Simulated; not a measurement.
# SiN₂H (doublet): one geometry, many settings, part 2 of 2

Gaussian basis; the settings change from run to run. Earlier steps stand in the parts before.

## Step 5: MRCISD+Q(3,5)/STO-3G

in.yaml reads:

```yaml
crystal:
  periodic: [false, false, false]
  atoms:
    - {symbol: Si, position_ang: [0.000000, 0.000000, 0.693477]}
    - {symbol: N, position_ang: [0.000000, -0.773207, -0.773173]}
    - {symbol: N, position_ang: [0.000000, 0.773207, -0.773173]}
    - {symbol: H, position_ang: [0.000000, 0.000000, 2.165363]}
basis:
  gaussian: {orbitals: STO-3G}
magnetization: {spin_polarized: false, initial_magnetization: 1}
correlation: {method: fic_mrcisd_q, electrons: outside_noble_gas, active_space: {window: {electrons: 3, orbitals: 5}, states: [{multiplicity: 2, weights: [1, 0.5, 1, 1]}], root: 1}}
```

On the command line:

```bash
$ dft run in.yaml --threads 1 --pin off --events-out ev --progress --plain --max-ram 2393MiB
```

The log of the run:

```text
Functional definition: HF
  name "HF"
  cite "Fock, Z. Phys. 61, 126 (1930) doi:10.1007/BF01340294"
  parent pbe
  exchange = exact_x
  correlation = 0
365 factors; integrals over basis functions are off by at most 2.7e-8 eV
mean field evaluation 1: about -10702.5213 eV, gradient 2.8e1 eV
mean field evaluation 2: about -10702.5886 eV, gradient 2.8e1 eV
mean field evaluation 4: about -10706.2194 eV, gradient 1.4e0 eV
mean field evaluation 8: about -10706.2334 eV, gradient 1.6e-4 eV
mean field evaluation 16: about -10706.2334 eV, gradient 2.8e-5 eV
mean field evaluation 32: about -10706.2332 eV, gradient 1.9e-1 eV
mean field evaluation 64: about -10706.2261 eV, gradient 4.7e-1 eV
mean field -10706.30233686 eV, -393.4493538874 hartree, gradient 1.7e-6 eV, S^2 0.750000; 7 other end points of the search recorded, 0 dependent functions left out
reference -10706.23344237 eV, -393.4468220615 hartree; 15, 14 occupied and 5, 6 virtual orbitals, 365 factors
state -10707.73563902 eV, -393.5020267703 hartree
state -10706.43671949 eV, -393.4542923577 hartree
state -10703.78311504 eV, -393.3567741931 hartree
state -10701.82635506 eV, -393.2848645899 hartree
contracted CI cycle   1: correlation 0.00000000 eV, 0.0000000000 hartree, residual 1.33e1 eV
contracted CI cycle   2: correlation -3.95043142 eV, -0.1451756771 hartree, residual 3.16e0 eV
contracted CI cycle   3: correlation -4.23540585 eV, -0.1556482942 hartree, residual 9.70e-1 eV
contracted CI cycle   4: correlation -4.25997606 eV, -0.1565512328 hartree, residual 2.93e-1 eV
contracted CI cycle   5: correlation -4.26202479 eV, -0.1566265220 hartree, residual 9.35e-2 eV
contracted CI cycle   6: correlation -4.26223555 eV, -0.1566342674 hartree, residual 2.67e-2 eV
contracted CI cycle   7: correlation -4.26225339 eV, -0.1566349231 hartree, residual 7.31e-3 eV
contracted CI cycle   8: correlation -4.26225476 eV, -0.1566349735 hartree, residual 2.34e-3 eV
contracted CI cycle   9: correlation -4.26225490 eV, -0.1566349787 hartree, residual 7.64e-4 eV
state -10707.73563902 eV, -393.5020267703 hartree; corrected -10712.53149282 eV, -393.6782711463 hartree
contracted CI cycle   1: correlation 0.00000000 eV, 0.0000000000 hartree, residual 1.31e1 eV
contracted CI cycle   2: correlation -3.64856621 eV, -0.1340823351 hartree, residual 3.36e0 eV
contracted CI cycle   3: correlation -3.98347138 eV, -0.1463898732 hartree, residual 9.86e-1 eV
contracted CI cycle   4: correlation -4.00823437 eV, -0.1472998962 hartree, residual 2.90e-1 eV
contracted CI cycle   5: correlation -4.01035266 eV, -0.1473777419 hartree, residual 9.85e-2 eV
contracted CI cycle   6: correlation -4.01062501 eV, -0.1473877508 hartree, residual 3.42e-2 eV
contracted CI cycle   7: correlation -4.01066173 eV, -0.1473890999 hartree, residual 1.52e-2 eV
contracted CI cycle   8: correlation -4.01067025 eV, -0.1473894131 hartree, residual 7.74e-3 eV
contracted CI cycle   9: correlation -4.01067227 eV, -0.1473894873 hartree, residual 3.43e-3 eV
contracted CI cycle  10: correlation -4.01067266 eV, -0.1473895017 hartree, residual 1.48e-3 eV
state -10706.43671949 eV, -393.4542923577 hartree; corrected -10710.90076830 eV, -393.6183431257 hartree
contracted CI cycle   1: correlation 0.00000000 eV, 0.0000000000 hartree, residual 1.38e1 eV
contracted CI cycle   2: correlation -4.10602774 eV, -0.1508937361 hartree, residual 3.21e0 eV
contracted CI cycle   3: correlation -4.40760426 eV, -0.1619764690 hartree, residual 9.90e-1 eV
contracted CI cycle   4: correlation -4.43137541 eV, -0.1628500425 hartree, residual 3.16e-1 eV
contracted CI cycle   5: correlation -4.43406856 eV, -0.1629490141 hartree, residual 1.25e-1 eV
contracted CI cycle   6: correlation -4.43457667 eV, -0.1629676869 hartree, residual 6.18e-2 eV
contracted CI cycle   7: correlation -4.43471924 eV, -0.1629729261 hartree, residual 3.34e-2 eV
contracted CI cycle   8: correlation -4.43475214 eV, -0.1629741350 hartree, residual 1.52e-2 eV
contracted CI cycle   9: correlation -4.43475876 eV, -0.1629743785 hartree, residual 6.31e-3 eV
contracted CI cycle  10: correlation -4.43475993 eV, -0.1629744215 hartree, residual 2.70e-3 eV
contracted CI cycle  11: correlation -4.43476018 eV, -0.1629744305 hartree, residual 1.30e-3 eV
state -10703.78311504 eV, -393.3567741931 hartree; corrected -10708.78672048 eV, -393.5406533013 hartree
contracted CI cycle   1: correlation 0.00000000 eV, 0.0000000000 hartree, residual 1.34e1 eV
contracted CI cycle   2: correlation -3.77230774 eV, -0.1386297523 hartree, residual 3.45e0 eV
contracted CI cycle   3: correlation -4.11141613 eV, -0.1510917560 hartree, residual 1.00e0 eV
contracted CI cycle   4: correlation -4.14101639 eV, -0.1521795455 hartree, residual 3.48e-1 eV
contracted CI cycle   5: correlation -4.14689696 eV, -0.1523956523 hartree, residual 2.64e-1 eV
contracted CI cycle   6: correlation -4.15148942 eV, -0.1525644222 hartree, residual 2.47e-1 eV
contracted CI cycle   7: correlation -4.15490983 eV, -0.1526901199 hartree, residual 1.88e-1 eV
contracted CI cycle   8: correlation -4.15670996 eV, -0.1527562737 hartree, residual 1.36e-1 eV
contracted CI cycle   9: correlation -4.15769655 eV, -0.1527925302 hartree, residual 9.54e-2 eV
contracted CI cycle  10: correlation -4.15811341 eV, -0.1528078494 hartree, residual 5.34e-2 eV
contracted CI cycle  11: correlation -4.15821808 eV, -0.1528116957 hartree, residual 2.49e-2 eV
contracted CI cycle  12: correlation -4.15824281 eV, -0.1528126049 hartree, residual 1.32e-2 eV
contracted CI cycle  13: correlation -4.15824944 eV, -0.1528128484 hartree, residual 6.42e-3 eV
contracted CI cycle  14: correlation -4.15825093 eV, -0.1528129031 hartree, residual 2.83e-3 eV
contracted CI cycle  15: correlation -4.15825123 eV, -0.1528129141 hartree, residual 1.36e-3 eV
contracted CI cycle  16: correlation -4.15825130 eV, -0.1528129169 hartree, residual 7.40e-4 eV
contracted CI cycle  17: correlation -4.15825132 eV, -0.1528129176 hartree, residual 3.45e-4 eV
state -10701.82635506 eV, -393.2848645899 hartree; corrected -10706.58127670 eV, -393.4596047374 hartree
1 active orbitals were swapped for others, from the solution at -10704.07230026 eV, -393.3674015539 hartree to that at -10704.92256450 eV, -393.3986481884 hartree; typed "places" are swapped only where nearly empty or full, and so, without "given_window_search", are "orbital_numbers", "shells" and a window whose orbitals a file names under [Active]
Total energy: -10710.90076830 eV, -393.6183431257 hartree
```

It took 2.4 s on 1 thread of Arm Neoverse V1, shared host.


## Step 6: CISD/cc-pVDZ

in.yaml reads:

```yaml
crystal:
  periodic: [false, false, false]
  atoms:
    - {symbol: Si, position_ang: [0.000000, 0.000000, 0.693477]}
    - {symbol: N, position_ang: [0.000000, -0.773207, -0.773173]}
    - {symbol: N, position_ang: [0.000000, 0.773207, -0.773173]}
    - {symbol: H, position_ang: [0.000000, 0.000000, 2.165363]}
basis:
  gaussian: {orbitals: cc-pVDZ}
magnetization: {spin_polarized: false, initial_magnetization: 1}
correlation: {active_space: {ras: {orbitals: [7, 1, 36], electrons: 15, max_holes: 2, max_particles: 2}, fixed_orbitals: true}}
accuracy: high
```

Same command.

The log of the run:

```text
Functional definition: HF
  name "HF"
  cite "Fock, Z. Phys. 61, 126 (1930) doi:10.1007/BF01340294"
  parent pbe
  exchange = exact_x
  correlation = 0
1133 factors; integrals over basis functions are off by at most 3.2e-9 eV
mean field evaluation 1: about -10832.3941 eV, gradient 3.1e1 eV
mean field evaluation 2: about -10832.4099 eV, gradient 3.1e1 eV
mean field evaluation 4: about -10835.0355 eV, gradient 1.1e1 eV
mean field evaluation 8: about -10835.4325 eV, gradient 1.2e-1 eV
mean field evaluation 16: about -10835.4326 eV, gradient 4.3e-4 eV
mean field evaluation 32: about -10835.4288 eV, gradient 1.0e0 eV
mean field evaluation 64: about -10833.7600 eV, gradient 9.7e-2 eV
mean field evaluation 96: about -10833.7597 eV, gradient 1.0e-1 eV
mean field evaluation 128: about -10835.3886 eV, gradient 2.8e0 eV
mean field evaluation 160: about -10832.8692 eV, gradient 3.1e-1 eV
mean field -10835.44386020 eV, -398.1952173347 hartree, gradient 2.4e-8 eV, S^2 0.750000; 14 other end points of the search recorded, 0 dependent functions left out
reference -10835.44386020 eV, -398.1952173347 hartree; 15, 14 occupied and 36, 37 virtual orbitals, 1133 factors
state -10845.92525509 eV, -398.5804014924 hartree
Total energy: -10845.92525509 eV, -398.5804014924 hartree
```

Run time: 18 s. Hardware: 1 thread of Arm Neoverse V1, shared host.

From the report: 86,646 determinants.

## Step 7: CCSD on ROHF/cc-pVDZ

Changes to in.yaml since step 6:

```diff
@@ -10,3 +10,4 @@
 magnetization: {spin_polarized: false, initial_magnetization: 1}
-correlation: {active_space: {ras: {orbitals: [7, 1, 36], electrons: 15, max_holes: 2, max_particles: 2}, fixed_orbitals: true}}
-accuracy: high
+correlation: {method: ccsd, electrons: all, diis_vectors: 2}
+scf: {lower_state_search: light}
+output: {forces: true}
```

Same command.

The log of the run:

```text
Functional definition: HF
  name "HF"
  cite "Fock, Z. Phys. 61, 126 (1930) doi:10.1007/BF01340294"
  parent pbe
  exchange = exact_x
  correlation = 0
503 factors; integrals over basis functions are off by at most 1.1e-3 eV
mean field evaluation 1: about -10832.4079 eV, gradient 3.1e1 eV
mean field evaluation 2: about -10832.4153 eV, gradient 3.1e1 eV
mean field evaluation 4: about -10835.0363 eV, gradient 1.1e1 eV
mean field evaluation 8: about -10835.4323 eV, gradient 1.1e-1 eV
mean field evaluation 16: about -10835.4401 eV, gradient 2.5e-1 eV
mean field evaluation 32: about -10835.4317 eV, gradient 2.4e-1 eV
mean field evaluation 64: about -10832.8713 eV, gradient 2.1e-4 eV
mean field evaluation 96: about -10835.4439 eV, gradient 1.3e-1 eV
mean field evaluation 128: about -10833.6952 eV, gradient 1.6e1 eV
mean field evaluation 160: about -10835.4437 eV, gradient 1.3e-6 eV
mean field evaluation 192: about -10832.8736 eV, gradient 9.5e-4 eV
mean field evaluation 224: about -10832.3850 eV, gradient 1.7e-1 eV
mean field evaluation 256: about -10832.8662 eV, gradient 6.8e-1 eV
mean field evaluation 288: about -10831.0847 eV, gradient 9.0e-1 eV
mean field evaluation 320: about -10831.7649 eV, gradient 1.4e1 eV
mean field evaluation 352: about -10827.9061 eV, gradient 9.8e-1 eV
mean field evaluation 384: about -10832.3293 eV, gradient 2.7e0 eV
mean field evaluation 416: about -10831.0937 eV, gradient 1.4e-3 eV
mean field evaluation 448: about -10835.4324 eV, gradient 5.1e-3 eV
mean field evaluation 480: about -10832.3769 eV, gradient 2.5e-3 eV
mean field evaluation 512: about -10835.4322 eV, gradient 2.1e-1 eV
mean field evaluation 544: about -10832.4661 eV, gradient 2.3e0 eV
mean field evaluation 576: about -10832.3819 eV, gradient 1.5e-1 eV
mean field evaluation 608: about -10832.3672 eV, gradient 7.0e-2 eV
mean field -10835.44372001 eV, -398.1952121829 hartree, gradient 1.3e-6 eV, S^2 0.750000; 17 other end points of the search recorded, 0 dependent functions left out
determinant -10835.44372001 eV, -398.1952121829 hartree, with singles and doubles -10847.66437208 eV, -398.6443128628 hartree
determinant -10835.43242806 eV, -398.1947972113 hartree, with singles and doubles -10847.68157513 eV, -398.6449450634 hartree
determinant -10833.75761368 eV, -398.1332489180 hartree, with singles and doubles -10846.27718670 eV, -398.5933347405 hartree
determinant -10832.87362609 eV, -398.1007629733 hartree, with singles and doubles -10845.15607597 eV, -398.5521346811 hartree
determinant -10832.87128220 eV, -398.1006768371 hartree, with singles and doubles -10845.18388922 eV, -398.5531567992 hartree
determinant -10832.37693677 eV, -398.0825099773 hartree, with singles and doubles -10844.68717508 eV, -398.5349028913 hartree
determinant -10832.34417952 eV, -398.0813061707 hartree, with singles and doubles -10844.46028692 eV, -398.5265649052 hartree
determinant -10835.44372001 eV, -398.1952121829 hartree, with singles and doubles -10847.68126652 eV, -398.6449337222 hartree
determinant -10835.43242806 eV, -398.1947972113 hartree, with singles and doubles -10847.68190144 eV, -398.6449570552 hartree
mean field evaluation 640: about -10835.4232 eV, gradient 7.1e-2 eV
reference -10835.43242806 eV, -398.1947972113 hartree; 15, 14 occupied and 36, 37 virtual orbitals, 503 factors
second order -11.88772318 eV of doubles, -0.21149556 eV of singles
cycle   1  -12.24947320 eV  change    1.8e-7 eV  update   2.6e-6
the calculation of the forces begins
Total energy: -10847.68190126 eV, -398.6449570486 hartree
Atom 0 at     0.000000     0.000000     0.693477 Å, force     0.000000     0.000000     2.211614 eV/Å
Atom 1 at     0.000000    -0.773207    -0.773173 Å, force     0.000000    -1.089945    -1.111597 eV/Å
Atom 2 at     0.000000     0.773207    -0.773173 Å, force     0.000000     1.089945    -1.111597 eV/Å
Atom 3 at     0.000000     0.000000     2.165363 Å, force     0.000000     0.000000     0.011581 eV/Å
Dipole moment:    -0.000000    -0.000000     1.038530 e Å
```

Wall time 32 s (1 thread of Arm Neoverse V1, shared host); peak memory 0.27 GiB.

From the report: correlation -12.2495 eV; T1 0.024; largest double amplitude 0.09.

## Step 8: All runs side by side

| level | correlated | functions | energy (eV) | time |
| --- | --- | --- | --- | --- |
| BCCD(T)/6-31G (on PBE0 orbitals, relativity set) | outside noble gas | 33 | -10856.4338 | 3.3 s |
| CASCI(5,6)/STO-3G |  | 20 | -10706.7361 | 0.51 s |
| CCSD(T) on ROHF/STO-3G | outside noble gas | 20 | -10712.6350 | 0.96 s |
| MRCISD+Q(3,5)/STO-3G (excited root 1 of an average) | outside noble gas | 20 | -10710.9008 | 2.4 s |
| CISD/cc-pVDZ | outside noble gas | 51 | -10845.9253 | 18 s |
| CCSD on ROHF/cc-pVDZ | all | 51 | -10847.6819 | 32 s |

## Step 9: Results

This closing draws on all 2 parts.

| quantity | value |
| --- | --- |
| runs | 6 |
| quickest | CASCI(5,6)/STO-3G, 0.51 s |
| slowest | CCSD on ROHF/cc-pVDZ, 32 s |

In words: Total energies in different bases, with other cores or another treatment of relativity can't be set against each other. CCSD on ROHF/cc-pVDZ took 63 times as long as CASCI(5,6)/STO-3G; the jobs differ in more than the method.
